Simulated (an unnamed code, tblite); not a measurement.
**MnF3: which spin state is lowest**

Is the quintet the ground state of MnF3? Other spin states are computed and compared level by level.

Program: unnamed code, Gaussian basis. Level of theory: as each input shows. These are calculated values, not measurements.

The runs, in order: singlet, relaxed (GFN1-xTB, GFN2-xTB, PBE0-D4/def2-TZVP, PBE-D4/def2-TZVP, r2SCAN-D4/def2-TZVP, B3LYP-D4/def2-TZVP, BHLYP-D4/def2-TZVP, r2SCANh-D4/def2-TZVP, r2SCAN0-D4/def2-TZVP, LDA/def2-TZVP, LC-ωPBE/def2-TZVP, ωB97M-V/def2-TZVP, CAM-B3LYP-D4/def2-TZVP, PBE-QIDH/def2-TZVP, B97M-V/def2-TZVP, revPBE-D4/def2-TZVP, HSE06-D4/def2-TZVP, B2PLYP/def2-TZVP, BLYP-D4/def2-TZVP, ωB97X-V/def2-TZVP, HF/def2-TZVP, HF/STO-3G, CCSD(T)/def2-TZVPP, MP2/def2-TZVP, MP2/def2-QZVPP); triplet, relaxed (GFN1-xTB, GFN2-xTB, PBE0-D4/def2-TZVP, PBE-D4/def2-TZVP, r2SCAN-D4/def2-TZVP, B3LYP-D4/def2-TZVP, BHLYP-D4/def2-TZVP, r2SCANh-D4/def2-TZVP, r2SCAN0-D4/def2-TZVP, LDA/def2-TZVP, LC-ωPBE/def2-TZVP, ωB97M-V/def2-TZVP, CAM-B3LYP-D4/def2-TZVP, PBE-QIDH/def2-TZVP, B97M-V/def2-TZVP, revPBE-D4/def2-TZVP, HSE06-D4/def2-TZVP, B2PLYP/def2-TZVP, BLYP-D4/def2-TZVP, ωB97X-V/def2-TZVP, HF/def2-TZVP, HF/STO-3G, CCSD(T)/def2-TZVPP, MP2/def2-TZVP, RPA/def2-TZVP, MP2/def2-QZVPP); broken-symmetry singlet, at the geometry of the singlet (PBE0-D4/def2-TZVP, PBE-D4/def2-TZVP, r2SCAN-D4/def2-TZVP); the quintet's energies come from earlier runs.

1 further run of the same task is left out (it didn't finish).

**1. The geometry**

The quintet was relaxed beforehand with r2SCAN-D4/def2-TZVP.

4 atoms, charge 0, spin multiplicity 5.

Atoms are counted from 1 here; the program's logs count them from 0.

Bond lengths: Mn1–F2 1.722 Å, Mn1–F3 1.747 Å, Mn1–F4 1.747 Å. Angles: F2–Mn1–F3 105.6°, F2–Mn1–F4 105.7°, F3–Mn1–F4 148.7°.

As a file:

```
atom    x (Å)    y (Å)    z (Å)
 Mn1  -0.1948   0.0030  -0.0009
  F2   1.5267  -0.0242   0.0073
  F3  -0.6391   1.6924  -0.0143
  F4  -0.6929  -1.6713   0.0080
```

Formally the metal is d4. No spin-orbit coupling is included.

**2. Relaxing the singlet**

Contents of in.yaml:

```yaml
crystal:
  periodic: [false, false, false]
  atoms:
    - {symbol: Mn, position_ang: [-0.194780, 0.003047, -0.000946]}
    - {symbol: F, position_ang: [1.526731, -0.024159, 0.007301]}
    - {symbol: F, position_ang: [-0.639085, 1.692443, -0.014335]}
    - {symbol: F, position_ang: [-0.692866, -1.671331, 0.007971]}
basis:
  gaussian: {orbitals: def2-TZVP}
hamiltonian: {xc: r2scan, dispersion: d4}
scf: {lower_state_search: "off"}
output: {orbitals: {seedname: orbitals}}
relax: {f_tol: 0.02, max_steps: 100}
```

Started as:

```
$ dft run in.yaml --threads 2 --pin off --events-out ev --progress --plain --max-ram 4352MiB
```

The program printed (excerpt; [...] marks lines left out):

```text
Functional definition: r2SCAN
  name "r2SCAN"
  cite "Furness, Kaplan, Ning, Perdew & Sun, J. Phys. Chem. Lett. 11, 8208 (2020) doi:10.1021/acs.jpclett.0c02405"
  cite "Furness, Kaplan, Ning, Perdew & Sun, J. Phys. Chem. Lett. 11, 9248 (2020) doi:10.1021/acs.jpclett.0c03077"
  parent r2scan
[...]
910 factors; their error is unknown
[...]
mean field -39470.93552592 eV, -1450.5301262166 hartree, gradient 9.7e-6 eV, S^2 0.000000; 0 other end points of the search recorded, 0 dependent functions left out
[...]
reference -39470.93553867 eV, -1450.5301266852 hartree; 26, 26 occupied and 112, 112 virtual orbitals, 910 factors
[...]
relax step  12: F+E_penalty+E_count = -39471.17567087 eV  Δ(F+E_penalty+E_count) = -1.249e-5 eV  max|allowed force component| = 7.689e-3 eV/Å  Δτ_max = 0.0012 Å  (43 SCF iters, accepted)
Total energy: -39471.17568327 eV, -1450.5389518365 hartree
Atom 0 at    -0.019195     0.034961    -0.035201 Å, force     0.000099    -0.007689     0.000180 eV/Å
Atom 1 at     1.682325    -0.085663     0.011491 Å, force    -0.003008     0.000386    -0.000042 eV/Å
Atom 2 at    -0.846472     1.523423     0.000960 Å, force    -0.000402     0.002117     0.000063 eV/Å
Atom 3 at    -0.816658    -1.472721     0.022741 Å, force     0.003311     0.005185    -0.000201 eV/Å
Dipole moment:    -0.033903     0.061820    -0.058236 e Å
Checks for a lower state left out: stability, starts, cluster_reference, orbital_swaps, neighbouring_geometries, increment
```

It took 24 s on 2 threads of Intel Xeon 6975P-C, shared host.

Relaxation path: (the energy doesn't fall at every step)

```
step  energy from step 1 (eV)  largest force component (eV/Å)
   1                   0.0000                          1.2508
   2                  -0.0988                          0.7709
   3                  -0.1886                          0.3143
   4                  -0.2253                          0.2826
   5                  -0.2256                          0.2482
   6                  -0.2235                          0.1773
   7                  -0.2280                          0.0683
   8                  -0.2280                          0.0259
   9                  -0.2281                          0.0361
  10                  -0.2281                          0.0339
  11                  -0.2282                          0.0146
  12                  -0.2282                          0.0077
```

The force was under the threshold of 0.02 eV/Å already at step 11, but the program went on to step 12.

Distances of close pairs at the start and the end, largest changes first:

```
  bond  before (Å)  after (Å)  change (Å)
Mn1–F3       1.747      1.703      -0.044
Mn1–F4       1.747      1.707      -0.040
Mn1–F2       1.722      1.706      -0.015
```

**3. Singlet, first pass, PBE0-D4/def2-SVP**

start.molden holds the orbitals of an earlier run on this state, given as this run's starting guess.

Contents of in.yaml:

```yaml
crystal:
  periodic: [false, false, false]
  atoms:
    - {symbol: Mn, position_ang: [-0.019195, 0.034961, -0.035201]}
    - {symbol: F, position_ang: [1.682325, -0.085663, 0.011491]}
    - {symbol: F, position_ang: [-0.846472, 1.523423, 0.000960]}
    - {symbol: F, position_ang: [-0.816658, -1.472721, 0.022741]}
basis:
  gaussian: {orbitals: def2-SVP, initial_orbitals: start.molden}
hamiltonian: {xc: pbe0, dispersion: d4}
output: {orbitals: {seedname: orbitals}}
```

Launched as before.

The program printed (excerpt; [...] marks lines left out):

```text
Functional definition: PBE0
  name "PBE0"
  cite "Adamo & Barone, J. Chem. Phys. 110, 6158 (1999) doi:10.1063/1.478522"
  cite "Perdew, Burke & Ernzerhof, Phys. Rev. Lett. 77, 3865 (1996) doi:10.1103/PhysRevLett.77.3865"
  parent pbe
[...]
733 factors; integrals over basis functions are off by at most 4.8e-4 eV
[...]
mean field -39446.06840327 eV, -1449.6162763148 hartree, gradient 7.9e-6 eV, S^2 0.000000; 5 other end points of the search recorded, 0 dependent functions left out
reference -39446.06846408 eV, -1449.6162785495 hartree; 26, 26 occupied and 47, 47 virtual orbitals, 733 factors
Total energy: -39446.11319162 eV, -1449.6179222561 hartree
```

Run time: 3 s. Hardware: 2 threads of Intel Xeon 6975P-C, shared host.

Report: HOMO -8.22 eV, LUMO -4.06 eV.

**4. Singlet, GFN1-xTB**

Tight binding, by tblite at 300 K electronic temperature and without a spin-polarisation term:

```python
tblite.interface.Calculator('GFN1-xTB', numbers, positions, charge=0, uhf=0).singlepoint()
```

Energy -482.0725 eV, HOMO -14.36 eV, LUMO -13.20 eV.

**5. Singlet, GFN2-xTB**

Tight binding, by tblite at 300 K electronic temperature and without a spin-polarisation term:

```python
tblite.interface.Calculator('GFN2-xTB', numbers, positions, charge=0, uhf=0).singlepoint()
```

Energy -467.6415 eV, HOMO -11.29 eV, LUMO -10.07 eV.

**6. Singlet, PBE0-D4/def2-TZVP**

Changes to in.yaml since step 3:

```diff
@@ -8,4 +8,5 @@
 basis:
-  gaussian: {orbitals: def2-SVP, initial_orbitals: start.molden}
+  gaussian: {orbitals: def2-TZVP, initial_orbitals: start.molden}
 hamiltonian: {xc: pbe0, dispersion: d4}
+scf: {omitted_lower_state_checks: [starts]}
 output: {orbitals: {seedname: orbitals}}
```

Same command.

The program printed (excerpt; [...] marks lines left out):

```text
Functional definition: PBE0
  name "PBE0"
  cite "Adamo & Barone, J. Chem. Phys. 110, 6158 (1999) doi:10.1063/1.478522"
  cite "Perdew, Burke & Ernzerhof, Phys. Rev. Lett. 77, 3865 (1996) doi:10.1103/PhysRevLett.77.3865"
  parent pbe
[...]
978 factors; their error is unknown
[...]
mean field -39460.76033905 eV, -1450.1561949961 hartree, gradient 9.7e-6 eV, S^2 0.000000; 0 other end points of the search recorded, 0 dependent functions left out
reference -39460.76036849 eV, -1450.1561960781 hartree; 26, 26 occupied and 112, 112 virtual orbitals, 978 factors
Total energy: -39460.80509603 eV, -1450.1578397847 hartree
Checks for a lower state left out: starts
```

It took 6 s on 2 threads of Intel Xeon 6975P-C, shared host.

HOMO -8.49 eV, LUMO -4.39 eV.

**7. Singlet, PBE-D4/def2-TZVP**

Changes to in.yaml since step 6:

```diff
@@ -9,3 +9,3 @@
   gaussian: {orbitals: def2-TZVP, initial_orbitals: start.molden}
-hamiltonian: {xc: pbe0, dispersion: d4}
+hamiltonian: {xc: pbe, dispersion: d4}
 scf: {omitted_lower_state_checks: [starts]}
```

The command is unchanged.

The program printed (excerpt; [...] marks lines left out):

```text
Functional definition: PBE
  name "PBE"
  cite "Perdew, Burke & Ernzerhof, Phys. Rev. Lett. 77, 3865 (1996) doi:10.1103/PhysRevLett.77.3865"
  parent pbe
[...]
910 factors; their error is unknown
[...]
mean field -39461.55163848 eV, -1450.1852747136 hartree, gradient 1.6e-6 eV, S^2 0.000000; 0 other end points of the search recorded, 0 dependent functions left out
reference -39461.55168388 eV, -1450.1852763822 hartree; 26, 26 occupied and 112, 112 virtual orbitals, 910 factors
Total energy: -39461.60524636 eV, -1450.1872447672 hartree
Checks for a lower state left out: starts
```

Wall time 2.4 s (2 threads of Intel Xeon 6975P-C, shared host).

Report: HOMO -5.73 eV, LUMO -6.07 eV. Doubts: an empty level lies below a filled one.

**8. Singlet, r2SCAN-D4/def2-TZVP**

Changes to in.yaml since step 7:

```diff
@@ -9,3 +9,3 @@
   gaussian: {orbitals: def2-TZVP, initial_orbitals: start.molden}
-hamiltonian: {xc: pbe, dispersion: d4}
+hamiltonian: {xc: r2scan, dispersion: d4}
 scf: {omitted_lower_state_checks: [starts]}
```

Same command.

The program printed (excerpt; [...] marks lines left out):

```text
Functional definition: r2SCAN
  name "r2SCAN"
  cite "Furness, Kaplan, Ning, Perdew & Sun, J. Phys. Chem. Lett. 11, 8208 (2020) doi:10.1021/acs.jpclett.0c02405"
  cite "Furness, Kaplan, Ning, Perdew & Sun, J. Phys. Chem. Lett. 11, 9248 (2020) doi:10.1021/acs.jpclett.0c03077"
  parent r2scan
[...]
910 factors; their error is unknown
[...]
mean field -39471.16361495 eV, -1450.5385083339 hartree, gradient 1.0e-5 eV, S^2 0.000000; 0 other end points of the search recorded, 0 dependent functions left out
reference -39471.16362736 eV, -1450.5385087897 hartree; 26, 26 occupied and 112, 112 virtual orbitals, 910 factors
Total energy: -39471.17570221 eV, -1450.5389525323 hartree
Checks for a lower state left out: starts
```

Run time: 5.5 s. Hardware: 2 threads of Intel Xeon 6975P-C, shared host.

Report: HOMO -6.32 eV, LUMO -5.54 eV.

**9. Singlet, B3LYP-D4/def2-TZVP**

Changes to in.yaml since step 8:

```diff
@@ -9,3 +9,3 @@
   gaussian: {orbitals: def2-TZVP, initial_orbitals: start.molden}
-hamiltonian: {xc: r2scan, dispersion: d4}
+hamiltonian: {xc: {name: B3LYP}, dispersion: d4}
 scf: {omitted_lower_state_checks: [starts]}
```

Launched as before.

The program printed (excerpt; [...] marks lines left out):

```text
Functional definition: B3LYP
  name "B3LYP"
  cite "Stephens, Devlin, Chabalowski & Frisch, J. Phys. Chem. 98, 11623 (1994) doi:10.1021/j100096a001"
  cite "Becke, Phys. Rev. A 38, 3098 (1988) doi:10.1103/PhysRevA.38.3098"
  cite "Lee, Yang & Parr, Phys. Rev. B 37, 785 (1988) doi:10.1103/PhysRevB.37.785"
  cite "Vosko, Wilk & Nusair, Can. J. Phys. 58, 1200 (1980) doi:10.1139/p80-159"
[...]
955 factors; their error is unknown
[...]
mean field -39475.68466966 eV, -1450.7046540300 hartree, gradient 4.3e-6 eV, S^2 0.000000; 0 other end points of the search recorded, 0 dependent functions left out
reference -39475.68487513 eV, -1450.7046615807 hartree; 26, 26 occupied and 112, 112 virtual orbitals, 955 factors
Total energy: -39475.77221284 eV, -1450.7078711825 hartree
Checks for a lower state left out: starts
```

Run time: 4.5 s. Hardware: 2 threads of Intel Xeon 6975P-C, shared host.

HOMO -8.24 eV, LUMO -4.83 eV.

**10. Singlet, BHLYP-D4/def2-TZVP**

Changes to in.yaml since step 9:

```diff
@@ -9,3 +9,3 @@
   gaussian: {orbitals: def2-TZVP, initial_orbitals: start.molden}
-hamiltonian: {xc: {name: B3LYP}, dispersion: d4}
+hamiltonian: {xc: {name: BHLYP}, dispersion: d4}
 scf: {omitted_lower_state_checks: [starts]}
```

The command is unchanged.

The program printed (excerpt; [...] marks lines left out):

```text
Functional definition: BHLYP
  name "BHLYP"
  cite "Becke, J. Chem. Phys. 98, 1372 (1993) doi:10.1063/1.464304"
  cite "Becke, Phys. Rev. A 38, 3098 (1988) doi:10.1103/PhysRevA.38.3098"
  cite "Lee, Yang & Parr, Phys. Rev. B 37, 785 (1988) doi:10.1103/PhysRevB.37.785"
[...]
1092 factors; their error is unknown
[...]
mean field -39470.23021418 eV, -1450.5042064881 hartree, gradient 6.6e-6 eV, S^2 0.000000; 0 other end points of the search recorded, 0 dependent functions left out
reference -39470.23035048 eV, -1450.5042114973 hartree; 26, 26 occupied and 112, 112 virtual orbitals, 1092 factors
Total energy: -39470.29894972 eV, -1450.5067324726 hartree
Checks for a lower state left out: starts
```

Wall time 4.1 s (2 threads of Intel Xeon 6975P-C, shared host).

Report: HOMO -11.55 eV, LUMO -3.10 eV.

**11. Singlet, r2SCANh-D4/def2-TZVP**

Changes to in.yaml since step 10:

```diff
@@ -9,3 +9,3 @@
   gaussian: {orbitals: def2-TZVP, initial_orbitals: start.molden}
-hamiltonian: {xc: {name: BHLYP}, dispersion: d4}
+hamiltonian: {xc: {name: r2SCANh}, dispersion: d4}
 scf: {omitted_lower_state_checks: [starts]}
```

The command is unchanged.

The program printed (excerpt; [...] marks lines left out):

```text
Functional definition: r2SCANh
  name "r2SCANh"
  cite "Bursch, Neugebauer, Ehlert & Grimme, J. Chem. Phys. 156, 134105 (2022) doi:10.1063/5.0086040"
  cite "Furness, Kaplan, Ning, Perdew & Sun, J. Phys. Chem. Lett. 11, 8208 (2020) doi:10.1021/acs.jpclett.0c02405"
  cite "Furness, Kaplan, Ning, Perdew & Sun, J. Phys. Chem. Lett. 11, 9248 (2020) doi:10.1021/acs.jpclett.0c03077"
  parent r2scan
[...]
935 factors; their error is unknown
[...]
mean field -39469.96233960 eV, -1450.4943622789 hartree, gradient 6.4e-6 eV, S^2 0.000000; 0 other end points of the search recorded, 0 dependent functions left out
reference -39469.96235106 eV, -1450.4943627001 hartree; 26, 26 occupied and 112, 112 virtual orbitals, 935 factors
Total energy: -39469.97527272 eV, -1450.4948375624 hartree
Checks for a lower state left out: starts
```

It took 7.5 s on 2 threads of Intel Xeon 6975P-C, shared host.

From the report: HOMO -7.33 eV, LUMO -4.91 eV.

**12. Singlet, r2SCAN0-D4/def2-TZVP**

Changes to in.yaml since step 11:

```diff
@@ -9,3 +9,3 @@
   gaussian: {orbitals: def2-TZVP, initial_orbitals: start.molden}
-hamiltonian: {xc: {name: r2SCANh}, dispersion: d4}
+hamiltonian: {xc: {name: r2SCAN0}, dispersion: d4}
 scf: {omitted_lower_state_checks: [starts]}
```

The command is unchanged.

The program printed (excerpt; [...] marks lines left out):

```text
Functional definition: r2SCAN0
  name "r2SCAN0"
  cite "Bursch, Neugebauer, Ehlert & Grimme, J. Chem. Phys. 156, 134105 (2022) doi:10.1063/5.0086040"
  cite "Furness, Kaplan, Ning, Perdew & Sun, J. Phys. Chem. Lett. 11, 8208 (2020) doi:10.1021/acs.jpclett.0c02405"
  cite "Furness, Kaplan, Ning, Perdew & Sun, J. Phys. Chem. Lett. 11, 9248 (2020) doi:10.1021/acs.jpclett.0c03077"
  parent r2scan
[...]
978 factors; their error is unknown
[...]
mean field -39468.32767228 eV, -1450.4342893629 hartree, gradient 4.7e-6 eV, S^2 0.000000; 0 other end points of the search recorded, 0 dependent functions left out
reference -39468.32768254 eV, -1450.4342897401 hartree; 26, 26 occupied and 112, 112 virtual orbitals, 978 factors
Total energy: -39468.34206403 eV, -1450.4348182499 hartree
Checks for a lower state left out: starts
```

Wall time 8 s (2 threads of Intel Xeon 6975P-C, shared host).

From the report: HOMO -8.97 eV, LUMO -4.12 eV.

**13. Singlet, LDA/def2-TZVP**

Changes to in.yaml since step 12:

```diff
@@ -9,3 +9,3 @@
   gaussian: {orbitals: def2-TZVP, initial_orbitals: start.molden}
-hamiltonian: {xc: {name: r2SCAN0}, dispersion: d4}
+hamiltonian: {xc: lda}
 scf: {omitted_lower_state_checks: [starts]}
```

Same command.

The program printed (excerpt; [...] marks lines left out):

```text
Functional definition: SPW92
  name "SPW92"
  cite "Dirac, Proc. Camb. Phil. Soc. 26, 376 (1930) doi:10.1017/S0305004100016108"
  cite "Slater, Phys. Rev. 81, 385 (1951) doi:10.1103/PhysRev.81.385"
  cite "Perdew & Wang, Phys. Rev. B 45, 13244 (1992) doi:10.1103/PhysRevB.45.13244"
[...]
910 factors; their error is unknown
[...]
mean field -39359.97535726 eV, -1446.4524152298 hartree, gradient 9.7e-6 eV, S^2 0.000000; 0 other end points of the search recorded, 0 dependent functions left out
reference -39359.97540063 eV, -1446.4524168237 hartree; 26, 26 occupied and 112, 112 virtual orbitals, 910 factors
Total energy: -39359.97540063 eV, -1446.4524168237 hartree
Checks for a lower state left out: starts
```

Wall time 1.9 s (2 threads of Intel Xeon 6975P-C, shared host).

HOMO -5.87 eV, LUMO -6.63 eV. Doubts: an empty level lies below a filled one.

**14. Singlet, LC-ωPBE/def2-TZVP**

Changes to in.yaml since step 13:

```diff
@@ -9,3 +9,3 @@
   gaussian: {orbitals: def2-TZVP, initial_orbitals: start.molden}
-hamiltonian: {xc: lda}
+hamiltonian: {xc: {name: LC-wPBE}}
 scf: {omitted_lower_state_checks: [starts]}
```

Launched as before.

The program printed (excerpt; [...] marks lines left out):

```text
Functional definition: LC-wPBE
  name "LC-wPBE"
  cite "Vydrov & Scuseria, J. Chem. Phys. 125, 234109 (2006) doi:10.1063/1.2409292"
  cite "Heyd & Scuseria, J. Chem. Phys. 120, 7274 (2004) doi:10.1063/1.1668634"
  cite "Ernzerhof & Perdew, J. Chem. Phys. 109, 3313 (1998) doi:10.1063/1.476928"
  cite "Perdew, Burke & Ernzerhof, Phys. Rev. Lett. 77, 3865 (1996) doi:10.1103/PhysRevLett.77.3865"
  parent pbe
[...]
910 factors; their error is unknown
223 factors; integrals over basis functions are off by at most 8.9e-5 eV
[...]
mean field -39465.03580715 eV, -1450.3133155507 hartree, gradient 7.4e-6 eV, S^2 0.000000; 0 other end points of the search recorded, 0 dependent functions left out
reference -39465.03580715 eV, -1450.3133155509 hartree; 26, 26 occupied and 112, 112 virtual orbitals, 910 factors
Total energy: -39465.03580715 eV, -1450.3133155509 hartree
Checks for a lower state left out: starts
```

It took 4.4 s on 2 threads of Intel Xeon 6975P-C, shared host.

From the report: HOMO -11.36 eV, LUMO -1.99 eV.

**15. Singlet, ωB97M-V/def2-TZVP**

Changes to in.yaml since step 14:

```diff
@@ -9,3 +9,3 @@
   gaussian: {orbitals: def2-TZVP, initial_orbitals: start.molden}
-hamiltonian: {xc: {name: LC-wPBE}}
+hamiltonian: {xc: {name: wB97M-V}}
 scf: {omitted_lower_state_checks: [starts]}
```

Launched as before.

The program printed (excerpt; [...] marks lines left out):

```text
Functional definition: wB97M-V
  name "wB97M-V"
  cite "Mardirossian & Head-Gordon, J. Chem. Phys. 144, 214110 (2016) doi:10.1063/1.4952647"
  cite "Becke, J. Chem. Phys. 107, 8554 (1997) doi:10.1063/1.475007"
  cite "Vydrov & Van Voorhis, J. Chem. Phys. 133, 244103 (2010) doi:10.1063/1.3521275"
  # Of w^i u^j: cxij and so on, Table III.
[...]
  gx(w, u) = 1 - cx + cx01*u + cx10*w
[...]
940 factors; their error is unknown
157 factors; integrals over basis functions are off by at most 4.1e-5 eV
[...]
mean field -39470.98301094 eV, -1450.5318712589 hartree, gradient 2.1e-6 eV, S^2 0.000000; 0 other end points of the search recorded, 0 dependent functions left out
reference -39470.98305825 eV, -1450.5318729975 hartree; 26, 26 occupied and 112, 112 virtual orbitals, 940 factors
Total energy: -39470.98305825 eV, -1450.5318729975 hartree
Checks for a lower state left out: starts
```

It took 27 s on 2 threads of Intel Xeon 6975P-C, shared host.

HOMO -11.37 eV, LUMO -2.00 eV.

**16. Singlet, CAM-B3LYP-D4/def2-TZVP**

Changes to in.yaml since step 15:

```diff
@@ -9,3 +9,3 @@
   gaussian: {orbitals: def2-TZVP, initial_orbitals: start.molden}
-hamiltonian: {xc: {name: wB97M-V}}
+hamiltonian: {xc: {name: CAM-B3LYP}, dispersion: d4}
 scf: {omitted_lower_state_checks: [starts]}
```

Same command.

The program printed (excerpt; [...] marks lines left out):

```text
Functional definition: CAM-B3LYP
  name "CAM-B3LYP"
  cite "Yanai, Tew & Handy, Chem. Phys. Lett. 393, 51 (2004) doi:10.1016/j.cplett.2004.06.011"
  cite "Iikura, Tsuneda, Yanai & Hirao, J. Chem. Phys. 115, 3540 (2001) doi:10.1063/1.1383587"
  cite "Becke, Phys. Rev. A 38, 3098 (1988) doi:10.1103/PhysRevA.38.3098"
  cite "Lee, Yang & Parr, Phys. Rev. B 37, 785 (1988) doi:10.1103/PhysRevB.37.785"
[...]
955 factors; their error is unknown
157 factors; integrals over basis functions are off by at most 1.1e-4 eV
[...]
mean field -39474.68708546 eV, -1450.6679934867 hartree, gradient 8.9e-6 eV, S^2 0.000000; 0 other end points of the search recorded, 0 dependent functions left out
reference -39474.68718602 eV, -1450.6679971822 hartree; 26, 26 occupied and 112, 112 virtual orbitals, 955 factors
Total energy: -39474.73252504 eV, -1450.6696633606 hartree
Checks for a lower state left out: starts
```

Wall time 6 s (2 threads of Intel Xeon 6975P-C, shared host).

Report: HOMO -10.30 eV, LUMO -3.35 eV.

**17. Singlet, PBE-QIDH/def2-TZVP**

Changes to in.yaml since step 16:

```diff
@@ -9,4 +9,3 @@
   gaussian: {orbitals: def2-TZVP, initial_orbitals: start.molden}
-hamiltonian: {xc: {name: CAM-B3LYP}, dispersion: d4}
+hamiltonian: {xc: {name: PBE-QIDH}}
 scf: {omitted_lower_state_checks: [starts]}
-output: {orbitals: {seedname: orbitals}}
```

Same command.

The program printed (excerpt; [...] marks lines left out):

```text
Functional definition: PBE-QIDH
  name "PBE-QIDH"
  cite "Brémond, Sancho-García, Pérez-Jiménez & Adamo, J. Chem. Phys. 141, 031101 (2014) doi:10.1063/1.4890314"
  cite "Perdew, Burke & Ernzerhof, Phys. Rev. Lett. 77, 3865 (1996) doi:10.1103/PhysRevLett.77.3865"
[...]
1043 factors; integrals over basis functions are off by at most 5.6e-4 eV
[...]
8 core orbitals not correlated: weight in the atoms' cores, before any rotation towards them, 1.000 or more for the frozen orbitals, at most 0.000 for the correlated occupied ones
reference -39442.61693760 eV, -1449.4894372906 hartree; 18, 18 occupied and 112, 112 virtual orbitals, 1043 factors
second order -37.25205844 eV of doubles, -0.00000000 eV of singles
Total energy: -39455.03429041 eV, -1449.9457665897 hartree
Checks for a lower state left out: starts
```

It took 3.2 s on 2 threads of Intel Xeon 6975P-C, shared host.

 Doubts: restricted state is unstable towards broken spin symmetry.

(Continued in part 2 of 4.)
